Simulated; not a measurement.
# CHOSi (doublet): correlated methods under varied settings at a displaced geometry (v1)

What do other methods and options give for CHOSi (doublet) at this geometry, and how long do they take?

Computed with an electronic-structure code, Gaussian basis. Level: the settings change from run to run.

23 further runs of the same task are left out: 11 that didn't finish, 12 set aside as unsound or not needed. Runs told in other sessions of the task aren't counted.

## Step 1: The geometry

The geometry is a PBE0/def2-TZVP stationary point (not a proven minimum) with its atoms shifted at random (size 0.040 Å).

4 atoms, charge 0, spin multiplicity 2.

Atoms are counted from 1 here; the program's logs count them from 0.

Bond lengths: C1–O2 1.137 Å, Si3–H4 1.475 Å.

## Step 2: CCSD(T) on UHF/STO-3G

Input file in.yaml:

```yaml
crystal:
  periodic: [false, false, false]
  atoms:
    - {symbol: C, position_ang: [-0.021965, -0.040381, 2.184823]}
    - {symbol: O, position_ang: [-0.022798, 0.032278, 1.050099]}
    - {symbol: Si, position_ang: [0.025166, -0.051505, -1.486841]}
    - {symbol: H, position_ang: [-0.077611, 1.403979, -1.273406]}
basis:
  gaussian: {orbitals: STO-3G}
magnetization: {spin_polarized: true, initial_magnetization: 1}
correlation: {method: ccsd_t, electrons: outside_noble_gas}
output: {forces: true}
```

The run is started by

```
dft run in.yaml --threads 1 --pin off --events-out ev --progress --plain --max-ram 2393MiB
```

Log, cut to the lines that bear on the results:

```text
Functional definition: HF
  name "HF"
  cite "Fock, Z. Phys. 61, 126 (1930) doi:10.1007/BF01340294"
  parent pbe
[...]
246 factors; integrals over basis functions are off by at most 2.0e-5 eV
[...]
mean field -10810.78242328 eV, -397.2889262440 hartree, gradient 2.7e-6 eV, S^2 0.753454; 7 other end points of the search recorded, 0 dependent functions left out
determinant -10810.78242328 eV, -397.2889262440 hartree, with singles and doubles -10815.22717825 eV, -397.4522679765 hartree
determinant -10810.18126493 eV, -397.2668340820 hartree, with singles and doubles -10814.68158738 eV, -397.4322178817 hartree
determinant -10810.78242328 eV, -397.2889262440 hartree, with singles and doubles -10815.22749706 eV, -397.4522796925 hartree
determinant -10810.18126493 eV, -397.2668340820 hartree, with singles and doubles -10814.68186805 eV, -397.4322281961 hartree
7 core orbitals not correlated: weight in the atoms' cores, before any rotation towards them, 1.000 or more for the frozen orbitals, at most 0.000 for the correlated occupied ones
reference -10810.78242328 eV, -397.2889262440 hartree; 8, 7 occupied and 5, 6 virtual orbitals, 246 factors
second order -4.06483097 eV of doubles, -0.00000000 eV of singles
cycle   1  -4.44507394 eV  change   -1.6e-7 eV  update   3.6e-6
[...]
cycle   9  -4.44507373 eV  change   -1.1e-7 eV  update   2.0e-7
perturbative correction -0.21148484 eV, -0.0077719244 hartree
[...]
Total energy: -10815.43898184 eV, -397.4600516149 hartree
Atom 0 at    -0.021965    -0.040381     2.184823 Å, force     0.002849    -0.455502     7.330225 eV/Å
Atom 1 at    -0.022798     0.032278     1.050099 Å, force     0.001685     0.418775    -7.409635 eV/Å
Atom 2 at     0.025166    -0.051505    -1.486841 Å, force     0.037252    -0.566797     0.039542 eV/Å
Atom 3 at    -0.077611     1.403979    -1.273406 Å, force    -0.041786     0.603524     0.039869 eV/Å
Dipole moment:    -0.000232    -0.018615     0.007517 e Å
```

Run time: 0.85 s. Hardware: 1 thread of Arm Neoverse V1, shared host.

From the report: ⟨S²⟩ of the determinant 0.753 (pure doublet: 0.75); correlation -4.6566 eV; T1 0.018; largest double amplitude 0.10.

## Step 3: BCCD(T) on UHF/cc-pVDZ

in.yaml, as its differences from that of step 2:

```diff
@@ -8,5 +8,5 @@
 basis:
-  gaussian: {orbitals: STO-3G}
+  gaussian: {orbitals: cc-pVDZ}
 magnetization: {spin_polarized: true, initial_magnetization: 1}
-correlation: {method: ccsd_t, electrons: outside_noble_gas}
-output: {forces: true}
+correlation: {method: bccd_t, electrons: outside_noble_gas}
+accuracy: high
```

The command is unchanged.

Log, cut to the lines that bear on the results:

```text
Functional definition: HF
  name "HF"
  cite "Fock, Z. Phys. 61, 126 (1930) doi:10.1007/BF01340294"
  parent pbe
[...]
1030 factors; integrals over basis functions are off by at most 3.6e-9 eV
[...]
mean field -10943.80598881 eV, -402.1774521105 hartree, gradient 6.2e-8 eV, S^2 0.775767; 10 other end points of the search recorded, 0 dependent functions left out
determinant -10943.80598881 eV, -402.1774521105 hartree, with singles and doubles -10954.30698005 eV, -402.5633564210 hartree
determinant -10943.01990598 eV, -402.1485640994 hartree, with singles and doubles -10953.58506918 eV, -402.5368266857 hartree
determinant -10940.81788217 eV, -402.0676412169 hartree, with singles and doubles -10951.31486697 eV, -402.4533982932 hartree
determinant -10940.71336403 eV, -402.0638002463 hartree, with singles and doubles -10951.10450811 eV, -402.4456677480 hartree
determinant -10940.64052506 eV, -402.0611234635 hartree, with singles and doubles -10951.11302667 eV, -402.4459807992 hartree
7 core orbitals not correlated: weight in the atoms' cores, before any rotation towards them, 1.000 or more for the frozen orbitals, at most 0.000 for the correlated occupied ones
reference -10943.80598881 eV, -402.1774521105 hartree; 8, 7 occupied and 36, 37 virtual orbitals, 1030 factors
second order -9.66776234 eV of doubles, -0.00000000 eV of singles
cycle   1  -10.45897692 eV  change    4.2e-2 eV  update   1.9e-2
[...]
cycle  30  -10.46302885 eV  change  -1.0e-10 eV  update   1.2e-9
perturbative correction -0.39854096 eV, -0.0146461102 hartree
Total energy: -10954.66755862 eV, -402.5766074390 hartree
```

Wall time 14 s (1 thread of Arm Neoverse V1, shared host); peak memory 0.27 GiB.

From the report: ⟨S²⟩ of the determinant 0.776 (pure doublet: 0.75); correlation -10.8616 eV; largest double amplitude 0.08.

## Step 4: CCSD on ROHF/cc-pVDZ

Input file in.yaml:

```yaml
crystal:
  periodic: [false, false, false]
  atoms:
    - {symbol: C, position_ang: [-0.021965, -0.040381, 2.184823]}
    - {symbol: O, position_ang: [-0.022798, 0.032278, 1.050099]}
    - {symbol: Si, position_ang: [0.025166, -0.051505, -1.486841]}
    - {symbol: H, position_ang: [-0.077611, 1.403979, -1.273406]}
basis:
  gaussian: {orbitals: cc-pVDZ, point_charges: [{charge: 0.50, position_ang: [4.797, -0.636, -0.803]}]}
magnetization: {spin_polarized: false, initial_magnetization: 1}
correlation: {method: ccsd, electrons: outside_noble_gas}
scf: {lower_state_search: light}
output: {forces: true}
```

Same command.

Log, cut to the lines that bear on the results:

```text
Functional definition: HF
  name "HF"
  cite "Fock, Z. Phys. 61, 126 (1930) doi:10.1007/BF01340294"
  parent pbe
[...]
495 factors; integrals over basis functions are off by at most 9.8e-4 eV
[...]
mean field -10943.74709386 eV, -402.1752877612 hartree, gradient 2.9e-6 eV, S^2 0.750000; 5 other end points of the search recorded, 0 dependent functions left out
[...]
determinant -10943.74709386 eV, -402.1752877612 hartree, with singles and doubles -10954.35102716 eV, -402.5649751224 hartree
determinant -10942.87876563 eV, -402.1433772874 hartree, with singles and doubles -10953.54138322 eV, -402.5352212564 hartree
7 core orbitals not correlated: weight in the atoms' cores, before any rotation towards them, 1.000 or more for the frozen orbitals, at most 0.000 for the correlated occupied ones
reference -10943.74709386 eV, -402.1752877612 hartree; 8, 7 occupied and 36, 37 virtual orbitals, 495 factors
second order -9.72118039 eV of doubles, -0.06327577 eV of singles
cycle   1  -10.60365950 eV  change    2.7e-4 eV  update   6.3e-4
[...]
cycle  16  -10.60367595 eV  change   -4.3e-7 eV  update   2.4e-7
[...]
Total energy: -10954.35076981 eV, -402.5649656648 hartree
Atom 0 at    -0.021965    -0.040381     2.184823 Å, force    -0.017082    -0.034015     0.583669 eV/Å
Atom 1 at    -0.022798     0.032278     1.050099 Å, force    -0.013451     0.050159    -0.351372 eV/Å
Atom 2 at     0.025166    -0.051505    -1.486841 Å, force     0.148460    -1.011314    -0.362821 eV/Å
Atom 3 at    -0.077611     1.403979    -1.273406 Å, force    -0.085676     0.996008     0.153729 eV/Å
Dipole moment:    -0.089313     0.068536     0.204117 e Å
```

Run time: 7.5 s. Hardware: 1 thread of Arm Neoverse V1, shared host.

From the report: correlation -10.6037 eV; T1 0.021; largest double amplitude 0.08.

## Step 5: CCSD(T) on ROHF/cc-pVDZ

Input file in.yaml:

```yaml
crystal:
  periodic: [false, false, false]
  atoms:
    - {symbol: C, position_ang: [-0.021965, -0.040381, 2.184823]}
    - {symbol: O, position_ang: [-0.022798, 0.032278, 1.050099]}
    - {symbol: Si, position_ang: [0.025166, -0.051505, -1.486841]}
    - {symbol: H, position_ang: [-0.077611, 1.403979, -1.273406]}
basis:
  gaussian: {orbitals: cc-pVDZ}
magnetization: {spin_polarized: false, initial_magnetization: 1}
correlation: {method: ccsd_t, electrons: all}
```

The command is unchanged.

Log, cut to the lines that bear on the results:

```text
Functional definition: HF
  name "HF"
  cite "Fock, Z. Phys. 61, 126 (1930) doi:10.1007/BF01340294"
  parent pbe
[...]
495 factors; integrals over basis functions are off by at most 9.8e-4 eV
[...]
mean field -10943.68787733 eV, -402.1731115939 hartree, gradient 1.3e-6 eV, S^2 0.750000; 5 other end points of the search recorded, 0 dependent functions left out
[...]
determinant -10943.68787733 eV, -402.1731115939 hartree, with singles and doubles -10954.55761131 eV, -402.5725669497 hartree
determinant -10942.91357466 eV, -402.1446564957 hartree, with singles and doubles -10953.83349387 eV, -402.5459561248 hartree
reference -10943.68787733 eV, -402.1731115939 hartree; 15, 14 occupied and 36, 37 virtual orbitals, 495 factors
second order -10.01293950 eV of doubles, -0.06380806 eV of singles
cycle   1  -10.86947350 eV  change    2.6e-4 eV  update   5.6e-4
[...]
cycle   8  -10.86946422 eV  change    1.2e-5 eV  update   1.1e-5
perturbative correction -0.36594917 eV, -0.0134483838 hartree
Total energy: -10954.92329072 eV, -402.5860054202 hartree
```

It took 11 s on 1 thread of Arm Neoverse V1, shared host.

From the report: correlation -11.2354 eV; T1 0.015; largest double amplitude 0.08.

## Step 6: MP2 on UHF/cc-pVDZ

in.yaml, as its differences from that of step 5:

```diff
@@ -9,3 +9,5 @@
   gaussian: {orbitals: cc-pVDZ}
-magnetization: {spin_polarized: false, initial_magnetization: 1}
-correlation: {method: ccsd_t, electrons: all}
+magnetization: {spin_polarized: true, initial_magnetization: 1}
+hamiltonian: {pseudopotentials: {relativity: scalar}}
+correlation: {method: mp2, electrons: outside_noble_gas}
+output: {forces: true}
```

Same command.

Log, cut to the lines that bear on the results:

```text
Functional definition: HF
  name "HF"
  cite "Fock, Z. Phys. 61, 126 (1930) doi:10.1007/BF01340294"
  parent pbe
[...]
495 factors; integrals over basis functions are off by at most 9.7e-4 eV
[...]
mean field -10960.29772498 eV, -402.7835122364 hartree, gradient 2.4e-6 eV, S^2 0.775040; 6 other end points of the search recorded, 0 dependent functions left out
7 core orbitals not correlated: weight in the atoms' cores, before any rotation towards them, 1.000 or more for the frozen orbitals, at most 0.000 for the correlated occupied ones
reference -10960.29772498 eV, -402.7835122364 hartree; 8, 7 occupied and 36, 37 virtual orbitals, 495 factors
second order -9.67231617 eV of doubles, -0.00000000 eV of singles
[...]
Total energy: -10969.97004115 eV, -403.1389632995 hartree
Relativity: scalar
Atom 0 at    -0.021965    -0.040381     2.184823 Å, force    -0.000796    -0.089302     1.413435 eV/Å
Atom 1 at    -0.022798     0.032278     1.050099 Å, force    -0.002114     0.102211    -1.243942 eV/Å
Atom 2 at     0.025166    -0.051505    -1.486841 Å, force     0.071295    -0.976416    -0.324465 eV/Å
Atom 3 at    -0.077611     1.403979    -1.273406 Å, force    -0.068385     0.963506     0.154972 eV/Å
Dipole moment:    -0.007537     0.070899     0.138068 e Å
```

Wall time 1.5 s (1 thread of Arm Neoverse V1, shared host).

From the report: ⟨S²⟩ of the determinant 0.775 (pure doublet: 0.75).

## Step 7: CCSDT(Q)/B on ROHF/STO-3G

Input file in.yaml:

```yaml
crystal:
  periodic: [false, false, false]
  atoms:
    - {symbol: C, position_ang: [-0.021965, -0.040381, 2.184823]}
    - {symbol: O, position_ang: [-0.022798, 0.032278, 1.050099]}
    - {symbol: Si, position_ang: [0.025166, -0.051505, -1.486841]}
    - {symbol: H, position_ang: [-0.077611, 1.403979, -1.273406]}
basis:
  gaussian: {orbitals: STO-3G}
magnetization: {spin_polarized: false, initial_magnetization: 1}
correlation: {method: ccsdt_q_b, electrons: outside_noble_gas}
scf: {lower_state_search: off}
```

Launched as before.

Log, cut to the lines that bear on the results:

```text
Functional definition: HF
  name "HF"
  cite "Fock, Z. Phys. 61, 126 (1930) doi:10.1007/BF01340294"
  parent pbe
[...]
329 factors; integrals over basis functions are off by at most 5.7e-8 eV
[...]
mean field -10810.76103046 eV, -397.2881400725 hartree, gradient 1.4e-6 eV, S^2 0.750000; 0 other end points of the search recorded, 0 dependent functions left out
7 core orbitals not correlated: weight in the atoms' cores, before any rotation towards them, 1.000 or more for the frozen orbitals, at most 0.000 for the correlated occupied ones
reference -10810.76103046 eV, -397.2881400725 hartree; 8, 7 occupied and 5, 6 virtual orbitals, 329 factors
second order -4.07050697 eV of doubles, -0.01108498 eV of singles
cycle   1  -4.05670098 eV  change    2.5e-2 eV  update   1.3e-1
[...]
cycle  23  -4.70708930 eV  change    1.5e-7 eV  update   1.7e-6
perturbative correction 0.01364199 eV, 0.0005013340 hartree
Total energy: -10815.45447777 eV, -397.4606210798 hartree
Checks for a lower state left out: stability, starts, cluster_reference, orbital_swaps, neighbouring_geometries, increment
```

Wall time 1.1 s (1 thread of Arm Neoverse V1, shared host).

From the report: correlation -4.6934 eV; T1 0.015; largest double amplitude 0.11.

## Step 8: BCCD on UHF/cc-pVDZ

Input file in.yaml:

```yaml
crystal:
  periodic: [false, false, false]
  atoms:
    - {symbol: C, position_ang: [-0.021965, -0.040381, 2.184823]}
    - {symbol: O, position_ang: [-0.022798, 0.032278, 1.050099]}
    - {symbol: Si, position_ang: [0.025166, -0.051505, -1.486841]}
    - {symbol: H, position_ang: [-0.077611, 1.403979, -1.273406]}
basis:
  gaussian: {orbitals: cc-pVDZ, point_charges: [{charge: 1.00, position_ang: [2.751, -0.024, -0.992]}]}
magnetization: {spin_polarized: true, initial_magnetization: 1}
correlation: {method: bccd, electrons: outside_noble_gas}
scf: {lower_state_search: light}
```

Launched as before.

Log, cut to the lines that bear on the results:

```text
Functional definition: HF
  name "HF"
  cite "Fock, Z. Phys. 61, 126 (1930) doi:10.1007/BF01340294"
  parent pbe
[...]
495 factors; integrals over basis functions are off by at most 9.8e-4 eV
[...]
mean field -10944.81169428 eV, -402.2144111051 hartree, gradient 2.1e-6 eV, S^2 0.768332; 5 other end points of the search recorded, 0 dependent functions left out
determinant -10944.81169428 eV, -402.2144111051 hartree, with singles and doubles -10955.19783685 eV, -402.5960948045 hartree
determinant -10943.16673882 eV, -402.1539601067 hartree, with singles and doubles -10953.43825891 eV, -402.5314315077 hartree
determinant -10942.11702210 eV, -402.1153837288 hartree, with singles and doubles -10952.47979419 eV, -402.4962085790 hartree
determinant -10941.58730391 eV, -402.0959169444 hartree, with singles and doubles -10951.97297509 eV, -402.4775833206 hartree
7 core orbitals not correlated: weight in the atoms' cores, before any rotation towards them, 1.000 or more for the frozen orbitals, at most 0.000 for the correlated occupied ones
reference -10944.81169428 eV, -402.2144111051 hartree; 8, 7 occupied and 36, 37 virtual orbitals, 495 factors
second order -9.54971081 eV of doubles, -0.00000000 eV of singles
cycle   1  -10.34465754 eV  change    4.1e-2 eV  update   1.8e-2
[...]
cycle  11  -10.34852813 eV  change   -1.1e-5 eV  update   1.6e-5
Total energy: -10955.16022241 eV, -402.5947124993 hartree
```

It took 4.7 s on 1 thread of Arm Neoverse V1, shared host.

From the report: ⟨S²⟩ of the determinant 0.768 (pure doublet: 0.75); correlation -10.3485 eV; largest double amplitude 0.07.

## Step 9: CISD/def2-mTZVP

Input file in.yaml:

```yaml
crystal:
  periodic: [false, false, false]
  atoms:
    - {symbol: C, position_ang: [-0.021965, -0.040381, 2.184823]}
    - {symbol: O, position_ang: [-0.022798, 0.032278, 1.050099]}
    - {symbol: Si, position_ang: [0.025166, -0.051505, -1.486841]}
    - {symbol: H, position_ang: [-0.077611, 1.403979, -1.273406]}
basis:
  gaussian: {orbitals: def2-mTZVP, point_charges: [{charge: 0.50, position_ang: [3.945, -0.422, 0.978]}]}
magnetization: {spin_polarized: false, initial_magnetization: 1}
correlation: {active_space: {ras: {orbitals: [7, 1, 53], electrons: 15, max_holes: 2, max_particles: 2}, fixed_orbitals: true}}
output: {forces: true}
```

The command is unchanged.

Log, cut to the lines that bear on the results:

```text
Functional definition: HF
  name "HF"
  cite "Fock, Z. Phys. 61, 126 (1930) doi:10.1007/BF01340294"
  parent pbe
[...]
605 factors; integrals over basis functions are off by at most 7.8e-4 eV
[...]
mean field -10944.39925722 eV, -402.1992543225 hartree, gradient 8.0e-6 eV, S^2 0.750000; 4 other end points of the search recorded, 0 dependent functions left out
reference -10944.39925722 eV, -402.1992543225 hartree; 15, 14 occupied and 53, 54 virtual orbitals, 605 factors
state -10953.92752198 eV, -402.5494115941 hartree
[...]
Total energy: -10953.92752198 eV, -402.5494115941 hartree
Atom 0 at    -0.021965    -0.040381     2.184823 Å, force    -0.035810     0.045040    -0.818719 eV/Å
Atom 1 at    -0.022798     0.032278     1.050099 Å, force    -0.030199    -0.001493     1.047521 eV/Å
Atom 2 at     0.025166    -0.051505    -1.486841 Å, force     0.128150    -0.783651    -0.326161 eV/Å
Atom 3 at    -0.077611     1.403979    -1.273406 Å, force    -0.064717     0.745066     0.145561 eV/Å
Dipole moment:    -0.116055     0.086211     0.154298 e Å
```

It took 45 s on 1 thread of Arm Neoverse V1, shared host; peak memory 0.76 GiB.

From the report: 356,221 determinants.

## Step 10: MP2 on ROHF/6-31G*

Input file in.yaml:

```yaml
crystal:
  periodic: [false, false, false]
  atoms:
    - {symbol: C, position_ang: [-0.021965, -0.040381, 2.184823]}
    - {symbol: O, position_ang: [-0.022798, 0.032278, 1.050099]}
    - {symbol: Si, position_ang: [0.025166, -0.051505, -1.486841]}
    - {symbol: H, position_ang: [-0.077611, 1.403979, -1.273406]}
basis:
  gaussian: {orbitals: "6-31G*"}
magnetization: {spin_polarized: false, initial_magnetization: 1}
correlation: {method: mp2, electrons: valence}
```

Launched as before.

Log, cut to the lines that bear on the results:

```text
Functional definition: HF
  name "HF"
  cite "Fock, Z. Phys. 61, 126 (1930) doi:10.1007/BF01340294"
  parent pbe
[...]
470 factors; integrals over basis functions are off by at most 9.3e-4 eV
[...]
mean field -10942.87319031 eV, -402.1431723979 hartree, gradient 6.8e-6 eV, S^2 0.750000; 4 other end points of the search recorded, 0 dependent functions left out
[...]
7 core orbitals not correlated: weight in the atoms' cores, before any rotation towards them, 1.000 or more for the frozen orbitals, at most 0.000 for the correlated occupied ones
reference -10942.87319031 eV, -402.1431723979 hartree; 8, 7 occupied and 36, 37 virtual orbitals, 470 factors
second order -9.28015582 eV of doubles, -0.05406486 eV of singles
Total energy: -10952.20741098 eV, -402.4861986808 hartree
```

Wall time 1.1 s (1 thread of Arm Neoverse V1, shared host).

## Step 11: The runs in one table

Where basis and cores are those of an earlier UCCSDT(Q)/cc-pVDZ run (-10954.7227 eV), and the records show the same count of frozen orbitals and kind of state, the miss against it is given; a blank cell means that this couldn't be shown.

```
                                       level         correlated  functions  energy (eV)  from UCCSDT(Q) (meV)    time
                       CCSD(T) on UHF/STO-3G  outside noble gas         20  -10815.4390                        0.85 s
                      BCCD(T) on UHF/cc-pVDZ  outside noble gas         51  -10954.6676                  55.2    14 s
CCSD on ROHF/cc-pVDZ (beside a point charge)  outside noble gas         51  -10954.3508                         7.5 s
                     CCSD(T) on ROHF/cc-pVDZ                all         51  -10954.9233                          11 s
         MP2 on UHF/cc-pVDZ (relativity set)  outside noble gas         51  -10969.9700                         1.5 s
                   CCSDT(Q)/B on ROHF/STO-3G  outside noble gas         20  -10815.4545                         1.1 s
 BCCD on UHF/cc-pVDZ (beside a point charge)  outside noble gas         51  -10955.1602                         4.7 s
     CISD/def2-mTZVP (beside a point charge)  outside noble gas         68  -10953.9275                          45 s
                          MP2 on ROHF/6-31G*            valence         51  -10952.2074                         1.1 s
```

## Step 12: Results

```
quantity                                          value
    runs                                              9
quickest                  CCSD(T) on UHF/STO-3G, 0.85 s
 slowest  CISD/def2-mTZVP (beside a point charge), 45 s
```

**Reading.** Total energies in different bases, with other cores or another treatment of relativity can't be set against each other. CISD/def2-mTZVP (beside a point charge) took 52 times as long as CCSD(T) on UHF/STO-3G; the jobs differ in more than the method.
